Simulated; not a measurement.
# CN (quartet): correlated methods under varied settings at distance N1–C2 = 1.062 Å

What do other methods and options give for CN (quartet) at this geometry, and how long do they take?

The runs use an electronic-structure code, Gaussian basis; the settings change from run to run.

14 further runs of the same task are left out: 1 for a known fault of the program, 11 that didn't finish, 2 set aside as unsound or not needed.

## (1) What is computed

The geometry derives from a PBE0/def2-TZVP stationary point (not a proven minimum). One bond is set to the value named and the two fragments are kept rigid.

2 atoms, charge 0, spin multiplicity 4.

Atoms are counted from 1 here; the program's logs count them from 0.

Bond lengths: N1–C2 1.062 Å.

## (2) CASSCF(3,4)/cc-pVDZ

File in.yaml:

```yaml
crystal:
  periodic: [false, false, false]
  atoms:
    - {symbol: N, position_ang: [0.000000, 0.000000, 0.000000]}
    - {symbol: C, position_ang: [0.000000, 0.000000, 1.062000]}
basis:
  gaussian: {orbitals: cc-pVDZ, point_charges: [{charge: -0.50, position_ang: [4.407, -0.053, -0.691]}]}
magnetization: {spin_polarized: false, initial_magnetization: 3}
correlation: {active_space: {window: {electrons: 3, orbitals: 4}}}
output: {forces: true}
```

Started as:

```bash
> dft run in.yaml --threads 1 --pin off --events-out ev --progress --plain --max-ram 2393MiB
```

Standard output:

```text
Functional definition: HF
  name "HF"
  cite "Fock, Z. Phys. 61, 126 (1930) doi:10.1007/BF01340294"
  parent pbe
  exchange = exact_x
  correlation = 0
271 factors; integrals over basis functions are off by at most 7.1e-4 eV
mean field evaluation 1: about -2499.1880 eV, gradient 1.1e1 eV
mean field evaluation 2: about -2499.1915 eV, gradient 1.1e1 eV
mean field evaluation 4: about -2500.4230 eV, gradient 3.6e0 eV
mean field evaluation 8: about -2500.6392 eV, gradient 2.1e-1 eV
mean field evaluation 16: about -2501.5663 eV, gradient 9.9e-1 eV
mean field evaluation 32: about -2501.6248 eV, gradient 1.2e-3 eV
mean field evaluation 64: about -2501.6248 eV, gradient 3.2e-3 eV
mean field evaluation 96: about -2501.6211 eV, gradient 8.2e-2 eV
mean field evaluation 128: about -2501.6254 eV, gradient 1.3e-1 eV
mean field evaluation 160: about -2501.6248 eV, gradient 4.1e-3 eV
mean field evaluation 192: about -2501.6247 eV, gradient 4.5e-3 eV
mean field evaluation 224: about -2500.6380 eV, gradient 6.5e-4 eV
mean field -2501.62477593 eV, -91.9330148532 hartree, gradient 7.2e-10 eV, S^2 3.750000; 14 other end points of the search recorded, 0 dependent functions left out
reference -2501.62477593 eV, -91.9330148532 hartree; 8, 5 occupied and 20, 23 virtual orbitals, 271 factors
state -2501.62477593 eV, -91.9330148532 hartree
the calculation of the forces begins
Total energy: -2501.62477593 eV, -91.9330148532 hartree
Atom 0 at     0.000000     0.000000     0.000000 Å, force    -0.106364     0.001279   -35.306441 eV/Å
Atom 1 at     0.000000     0.000000     1.062000 Å, force     0.100661    -0.001211    35.283078 eV/Å
Dipole moment:     0.030589    -0.000368     0.331988 e Å
```

It took 1.7 s on 1 thread of Arm Neoverse V1, shared host.

From the report: 4 determinants; active occupations 1.00, 1.00, 1.00, 0.00. With so small a space the active step adds no correlation: the energy is the mean field's.

## (3) NEVPT4(SD)(7,7)/6-31G

File in.yaml:

```yaml
crystal:
  periodic: [false, false, false]
  atoms:
    - {symbol: N, position_ang: [0.000000, 0.000000, 0.000000]}
    - {symbol: C, position_ang: [0.000000, 0.000000, 1.062000]}
basis:
  gaussian: {orbitals: 6-31G, point_charges: [{charge: -1.00, position_ang: [2.539, 0.838, -0.683]}]}
magnetization: {spin_polarized: false, initial_magnetization: 3}
correlation: {method: fic_nevpt4_sd, electrons: outside_noble_gas, active_space: {window: {electrons: 7, orbitals: 7}}}
accuracy: high
scf: {lower_state_search: light}
```

Launched as before.

Standard output, cut to the lines that bear on the results:

```text
Functional definition: HF
  name "HF"
  cite "Fock, Z. Phys. 61, 126 (1930) doi:10.1007/BF01340294"
  parent pbe
[...]
413 factors; integrals over basis functions are off by at most 2.4e-9 eV
[...]
mean field -2500.05235874 eV, -91.8752295875 hartree, gradient 2.4e-8 eV, S^2 3.750000; 13 other end points of the search recorded, 0 dependent functions left out
reference -2500.05235874 eV, -91.8752295875 hartree; 8, 5 occupied and 10, 13 virtual orbitals, 413 factors
state -2502.20006916 eV, -91.9541564896 hartree
state -2502.20006916 eV, -91.9541564896 hartree; corrected -2504.16461225 eV, -92.0263521165 hartree
Total energy: -2504.16461225 eV, -92.0263521165 hartree
```

Run time: 2.4 s. Hardware: 1 thread of Arm Neoverse V1, shared host.

From the report: 441 determinants; active occupations 1.99, 1.50, 1.42, 1.00, 0.58, 0.50, 0.01.

## (4) MRCISD+Q(relaxed)(5,5)/6-31G

File in.yaml:

```yaml
crystal:
  periodic: [false, false, false]
  atoms:
    - {symbol: N, position_ang: [0.000000, 0.000000, 0.000000]}
    - {symbol: C, position_ang: [0.000000, 0.000000, 1.062000]}
basis:
  gaussian: {orbitals: 6-31G}
magnetization: {spin_polarized: false, initial_magnetization: 3}
correlation: {method: fic_mrcisd_q_relaxed, electrons: valence, active_space: {window: {electrons: 5, orbitals: 5}, states: [{multiplicity: 4, weights: [1, 0.5]}, {multiplicity: 6, weights: [1]}], root: 0}}
accuracy: high
```

Same command.

Standard output:

```text
Functional definition: HF
  name "HF"
  cite "Fock, Z. Phys. 61, 126 (1930) doi:10.1007/BF01340294"
  parent pbe
  exchange = exact_x
  correlation = 0
413 factors; integrals over basis functions are off by at most 2.4e-9 eV
mean field evaluation 1: about -2497.5007 eV, gradient 1.2e1 eV
mean field evaluation 2: about -2497.5119 eV, gradient 1.2e1 eV
mean field evaluation 4: about -2498.8023 eV, gradient 3.7e0 eV
mean field evaluation 8: about -2499.0253 eV, gradient 2.0e-1 eV
mean field evaluation 16: about -2499.0261 eV, gradient 6.9e-4 eV
mean field evaluation 32: about -2500.0203 eV, gradient 8.9e-5 eV
mean field evaluation 64: about -2497.8310 eV, gradient 1.7e1 eV
mean field evaluation 96: about -2490.8824 eV, gradient 4.2e1 eV
mean field evaluation 128: about -2499.0980 eV, gradient 1.3e-6 eV
mean field evaluation 160: about -2496.3820 eV, gradient 5.8e0 eV
mean field evaluation 192: about -2498.2987 eV, gradient 1.2e1 eV
mean field -2500.02030136 eV, -91.8740515004 hartree, gradient 1.3e-8 eV, S^2 3.750000; 13 other end points of the search recorded, 0 dependent functions left out
reference -2500.02030136 eV, -91.8740515004 hartree; 8, 5 occupied and 10, 13 virtual orbitals, 413 factors
state -2501.47850520 eV, -91.9276395031 hartree
state -2499.97174948 eV, -91.8722672517 hartree
contracted CI cycle   1: correlation 0.00000000 eV, 0.0000000000 hartree, residual 1.42e1 eV
contracted CI cycle   2: correlation -2.49746331 eV, -0.0917800839 hartree, residual 2.51e0 eV
contracted CI cycle   3: correlation -2.61783316 eV, -0.0962035943 hartree, residual 8.49e-1 eV
contracted CI cycle   4: correlation -2.63745260 eV, -0.0969245953 hartree, residual 3.53e-1 eV
contracted CI cycle   5: correlation -2.64293877 eV, -0.0971262083 hartree, residual 2.06e-1 eV
contracted CI cycle   6: correlation -2.64399677 eV, -0.0971650892 hartree, residual 7.01e-2 eV
contracted CI cycle   7: correlation -2.64409239 eV, -0.0971686030 hartree, residual 2.48e-2 eV
contracted CI cycle   8: correlation -2.64410590 eV, -0.0971690994 hartree, residual 8.64e-3 eV
contracted CI cycle   9: correlation -2.64410741 eV, -0.0971691551 hartree, residual 2.55e-3 eV
contracted CI cycle  10: correlation -2.64410753 eV, -0.0971691596 hartree, residual 7.24e-4 eV
contracted CI cycle  11: correlation -2.64410754 eV, -0.0971691599 hartree, residual 2.03e-4 eV
contracted CI cycle  12: correlation -2.64410754 eV, -0.0971691599 hartree, residual 5.29e-5 eV
contracted CI cycle  13: correlation -2.64410754 eV, -0.0971691599 hartree, residual 1.33e-5 eV
contracted CI cycle  14: correlation -2.64410754 eV, -0.0971691599 hartree, residual 4.21e-6 eV
contracted CI cycle  15: correlation -2.64410754 eV, -0.0971691599 hartree, residual 1.83e-6 eV
contracted CI cycle  16: correlation -2.64410754 eV, -0.0971691599 hartree, residual 1.01e-6 eV
contracted CI cycle  17: correlation -2.64410754 eV, -0.0971691599 hartree, residual 3.63e-7 eV
contracted CI cycle  18: correlation -2.64410754 eV, -0.0971691599 hartree, residual 1.10e-7 eV
state -2501.47850520 eV, -91.9276395031 hartree; corrected -2504.25220084 eV, -92.0295709378 hartree
contracted CI cycle   1: correlation 0.00000000 eV, 0.0000000000 hartree, residual 1.42e1 eV
contracted CI cycle   2: correlation -2.47918803 eV, -0.0911084797 hartree, residual 2.58e0 eV
contracted CI cycle   3: correlation -2.60856984 eV, -0.0958631734 hartree, residual 8.95e-1 eV
contracted CI cycle   4: correlation -2.63210119 eV, -0.0967279346 hartree, residual 4.04e-1 eV
contracted CI cycle   5: correlation -2.63992154 eV, -0.0970153271 hartree, residual 2.47e-1 eV
contracted CI cycle   6: correlation -2.64126672 eV, -0.0970647616 hartree, residual 7.80e-2 eV
contracted CI cycle   7: correlation -2.64136866 eV, -0.0970685080 hartree, residual 2.50e-2 eV
contracted CI cycle   8: correlation -2.64138085 eV, -0.0970689560 hartree, residual 7.68e-3 eV
contracted CI cycle   9: correlation -2.64138194 eV, -0.0970689958 hartree, residual 2.37e-3 eV
contracted CI cycle  10: correlation -2.64138204 eV, -0.0970689995 hartree, residual 7.10e-4 eV
contracted CI cycle  11: correlation -2.64138205 eV, -0.0970689998 hartree, residual 1.93e-4 eV
contracted CI cycle  12: correlation -2.64138205 eV, -0.0970689998 hartree, residual 4.64e-5 eV
contracted CI cycle  13: correlation -2.64138205 eV, -0.0970689998 hartree, residual 1.24e-5 eV
contracted CI cycle  14: correlation -2.64138205 eV, -0.0970689998 hartree, residual 6.80e-6 eV
contracted CI cycle  15: correlation -2.64138205 eV, -0.0970689998 hartree, residual 3.58e-6 eV
contracted CI cycle  16: correlation -2.64138205 eV, -0.0970689998 hartree, residual 1.40e-6 eV
contracted CI cycle  17: correlation -2.64138205 eV, -0.0970689998 hartree, residual 4.09e-7 eV
contracted CI cycle  18: correlation -2.64138205 eV, -0.0970689998 hartree, residual 1.29e-7 eV
contracted CI cycle   1: correlation 0.00000000 eV, 0.0000000000 hartree, residual 1.42e1 eV
contracted CI cycle   2: correlation -2.47918803 eV, -0.0911084797 hartree, residual 2.58e0 eV
contracted CI cycle   3: correlation -2.61085114 eV, -0.0959470097 hartree, residual 8.56e-1 eV
contracted CI cycle   4: correlation -2.63269023 eV, -0.0967495816 hartree, residual 3.95e-1 eV
contracted CI cycle   5: correlation -2.63999775 eV, -0.0970181280 hartree, residual 2.43e-1 eV
contracted CI cycle   6: correlation -2.64119704 eV, -0.0970622010 hartree, residual 9.33e-2 eV
contracted CI cycle   7: correlation -2.64136809 eV, -0.0970684869 hartree, residual 2.69e-2 eV
contracted CI cycle   8: correlation -2.64138092 eV, -0.0970689585 hartree, residual 7.67e-3 eV
contracted CI cycle   9: correlation -2.64138193 eV, -0.0970689957 hartree, residual 2.40e-3 eV
contracted CI cycle  10: correlation -2.64138204 eV, -0.0970689995 hartree, residual 6.61e-4 eV
contracted CI cycle  11: correlation -2.64138205 eV, -0.0970689998 hartree, residual 1.62e-4 eV
contracted CI cycle  12: correlation -2.64138205 eV, -0.0970689998 hartree, residual 3.85e-5 eV
contracted CI cycle  13: correlation -2.64138205 eV, -0.0970689998 hartree, residual 9.29e-6 eV
contracted CI cycle  14: correlation -2.64138205 eV, -0.0970689998 hartree, residual 4.24e-6 eV
contracted CI cycle  15: correlation -2.64138205 eV, -0.0970689998 hartree, residual 2.39e-6 eV
contracted CI cycle  16: correlation -2.64138205 eV, -0.0970689998 hartree, residual 9.62e-7 eV
contracted CI cycle  17: correlation -2.64138205 eV, -0.0970689998 hartree, residual 3.48e-7 eV
contracted CI cycle  18: correlation -2.64138205 eV, -0.0970689998 hartree, residual 1.10e-7 eV
state -2499.97174948 eV, -91.8722672517 hartree; corrected -2502.75237592 eV, -91.9744533887 hartree
state -2494.21710737 eV, -91.6607880546 hartree
contracted CI cycle   1: correlation 0.00000000 eV, 0.0000000000 hartree, residual 1.23e1 eV
contracted CI cycle   2: correlation -1.96917343 eV, -0.0723657889 hartree, residual 1.69e0 eV
contracted CI cycle   3: correlation -2.02576681 eV, -0.0744455571 hartree, residual 4.37e-1 eV
contracted CI cycle   4: correlation -2.02945219 eV, -0.0745809924 hartree, residual 1.28e-1 eV
contracted CI cycle   5: correlation -2.02997118 eV, -0.0746000648 hartree, residual 6.59e-2 eV
contracted CI cycle   6: correlation -2.03008587 eV, -0.0746042796 hartree, residual 2.59e-2 eV
contracted CI cycle   7: correlation -2.03010349 eV, -0.0746049270 hartree, residual 9.52e-3 eV
contracted CI cycle   8: correlation -2.03010545 eV, -0.0746049993 hartree, residual 2.91e-3 eV
contracted CI cycle   9: correlation -2.03010562 eV, -0.0746050056 hartree, residual 7.81e-4 eV
contracted CI cycle  10: correlation -2.03010563 eV, -0.0746050060 hartree, residual 1.95e-4 eV
contracted CI cycle  11: correlation -2.03010564 eV, -0.0746050061 hartree, residual 4.95e-5 eV
contracted CI cycle  12: correlation -2.03010564 eV, -0.0746050061 hartree, residual 1.35e-5 eV
contracted CI cycle  13: correlation -2.03010564 eV, -0.0746050061 hartree, residual 3.75e-6 eV
contracted CI cycle  14: correlation -2.03010564 eV, -0.0746050061 hartree, residual 1.08e-6 eV
state -2494.21710737 eV, -91.6607880546 hartree; corrected -2496.31495480 eV, -91.7378825257 hartree
Total energy: -2504.25220084 eV, -92.0295709378 hartree
```

Wall time 1.5 s (1 thread of Arm Neoverse V1, shared host).

From the report: 9 determinants; active occupations (of the averaged states) 1.28, 1.28, 1.00, 0.72, 0.72.

## (5) BCCD(T) on UHF/aug-cc-pVDZ

File in.yaml:

```yaml
crystal:
  periodic: [false, false, false]
  atoms:
    - {symbol: N, position_ang: [0.000000, 0.000000, 0.000000]}
    - {symbol: C, position_ang: [0.000000, 0.000000, 1.062000]}
basis:
  gaussian: {orbitals: aug-cc-pVDZ}
magnetization: {spin_polarized: true, initial_magnetization: 3}
correlation: {method: bccd_t, electrons: outside_noble_gas}
output: {forces: true}
```

Same command.

Standard output, cut to the lines that bear on the results:

```text
Functional definition: HF
  name "HF"
  cite "Fock, Z. Phys. 61, 126 (1930) doi:10.1007/BF01340294"
  parent pbe
[...]
472 factors; integrals over basis functions are off by at most 3.6e-4 eV
[...]
mean field -2502.07736522 eV, -91.9496472030 hartree, gradient 2.4e-6 eV, S^2 3.786954; 16 other end points of the search recorded, 0 dependent functions left out
determinant -2502.07736522 eV, -91.9496472030 hartree, with singles and doubles -2507.61435570 eV, -92.1531278500 hartree
determinant -2501.06083272 eV, -91.9122903226 hartree, with singles and doubles -2506.63226463 eV, -92.1170366688 hartree
determinant -2500.92830504 eV, -91.9074200202 hartree, with singles and doubles -2506.70013805 eV, -92.1195309709 hartree
determinant -2499.33809928 eV, -91.8489810363 hartree, with singles and doubles -2504.57234530 eV, -92.0413360297 hartree
determinant -2498.58736170 eV, -91.8213919390 hartree, with singles and doubles -2504.25265132 eV, -92.0295874925 hartree
2 core orbitals not correlated: weight in the atoms' cores, before any rotation towards them, 1.000 or more for the frozen orbitals, at most 0.000 for the correlated occupied ones
reference -2502.07736522 eV, -91.9496472030 hartree; 6, 3 occupied and 38, 41 virtual orbitals, 472 factors
second order -4.77543225 eV of doubles, -0.00000000 eV of singles
cycle   1  -5.53822274 eV  change   -2.1e-1 eV  update   2.7e-2
[...]
cycle  19  -5.58903752 eV  change    7.5e-7 eV  update   5.7e-7
perturbative correction -0.27509307 eV, -0.0101094837 hartree
[...]
Total energy: -2507.94149581 eV, -92.1651500272 hartree
Atom 0 at     0.000000     0.000000     0.000000 Å, force     0.000000     0.000000   -38.300373 eV/Å
Atom 1 at     0.000000     0.000000     1.062000 Å, force    -0.000000    -0.000000    38.300373 eV/Å
Dipole moment:    -0.000000    -0.000000     0.255922 e Å
```

Run time: 9.5 s. Hardware: 1 thread of Arm Neoverse V1, shared host.

From the report: ⟨S²⟩ of the determinant 3.787 (pure quartet: 3.75); correlation -5.8641 eV; largest double amplitude 0.13.

## (6) BCCD on UHF/aug-cc-pVDZ

in.yaml, as its differences from that of step 5:

```diff
@@ -8,3 +8,3 @@
 magnetization: {spin_polarized: true, initial_magnetization: 3}
-correlation: {method: bccd_t, electrons: outside_noble_gas}
+correlation: {method: bccd, electrons: valence, diis_vectors: 12}
 output: {forces: true}
```

Same command.

Standard output, cut to the lines that bear on the results:

```text
Functional definition: HF
  name "HF"
  cite "Fock, Z. Phys. 61, 126 (1930) doi:10.1007/BF01340294"
  parent pbe
[...]
472 factors; integrals over basis functions are off by at most 3.6e-4 eV
[...]
mean field -2502.07736522 eV, -91.9496472030 hartree, gradient 2.4e-6 eV, S^2 3.786954; 16 other end points of the search recorded, 0 dependent functions left out
determinant -2502.07736522 eV, -91.9496472030 hartree, with singles and doubles -2507.61435570 eV, -92.1531278500 hartree
determinant -2501.06083272 eV, -91.9122903226 hartree, with singles and doubles -2506.63226463 eV, -92.1170366688 hartree
determinant -2500.92830504 eV, -91.9074200202 hartree, with singles and doubles -2506.70013805 eV, -92.1195309709 hartree
determinant -2499.33809928 eV, -91.8489810363 hartree, with singles and doubles -2504.57234530 eV, -92.0413360297 hartree
determinant -2498.58736170 eV, -91.8213919390 hartree, with singles and doubles -2504.25265132 eV, -92.0295874925 hartree
2 core orbitals not correlated: weight in the atoms' cores, before any rotation towards them, 1.000 or more for the frozen orbitals, at most 0.000 for the correlated occupied ones
reference -2502.07736522 eV, -91.9496472030 hartree; 6, 3 occupied and 38, 41 virtual orbitals, 472 factors
second order -4.77543225 eV of doubles, -0.00000000 eV of singles
cycle   1  -5.53822274 eV  change   -2.1e-1 eV  update   2.7e-2
[...]
cycle  17  -5.58903496 eV  change   -4.8e-7 eV  update   7.2e-7
WARN: the results are in doubt because among natural orbitals full CI differs from the method by -0.100 eV
[...]
Total energy: -2507.66640019 eV, -92.1550404495 hartree
Atom 0 at     0.000000     0.000000     0.000000 Å, force    -0.000000     0.000000   -37.809529 eV/Å
Atom 1 at     0.000000     0.000000     1.062000 Å, force    -0.000000     0.000000    37.809529 eV/Å
Dipole moment:     0.000000    -0.000000     0.271962 e Å
In doubt: among natural orbitals full CI differs from the method by -0.100 eV
```

Wall time 8.5 s (1 thread of Arm Neoverse V1, shared host).

From the report: ⟨S²⟩ of the determinant 3.787 (pure quartet: 3.75); correlation -5.5890 eV; largest double amplitude 0.13. Mind the lines of doubt at the end of the log.

## (7) The runs in one table

 † marks a result that the program doubts.

| level | correlated | functions | energy (eV) | time |
| --- | --- | --- | --- | --- |
| CASSCF(3,4)/cc-pVDZ (beside a point charge) |  | 28 | -2501.6248 | 1.7 s |
| NEVPT4(SD)(7,7)/6-31G (beside a point charge) | outside noble gas | 18 | -2504.1646 | 2.4 s |
| MRCISD+Q(relaxed)(5,5)/6-31G (lowest root of an average) | valence | 18 | -2504.2522 | 1.5 s |
| BCCD(T) on UHF/aug-cc-pVDZ | outside noble gas | 46 | -2507.9415 | 9.5 s |
| BCCD on UHF/aug-cc-pVDZ † | valence | 46 | -2507.6664 | 8.5 s |

## (8) Summary of results

```
quantity                                                            value
    runs                                                                5
quickest  MRCISD+Q(relaxed)(5,5)/6-31G (lowest root of an average), 1.5 s
 slowest                                BCCD(T) on UHF/aug-cc-pVDZ, 9.5 s
```

Total energies in different bases, with other cores or another treatment of relativity can't be set against each other. BCCD(T) on UHF/aug-cc-pVDZ took 6 times as long as MRCISD+Q(relaxed)(5,5)/6-31G (lowest root of an average); the jobs differ in more than the method.
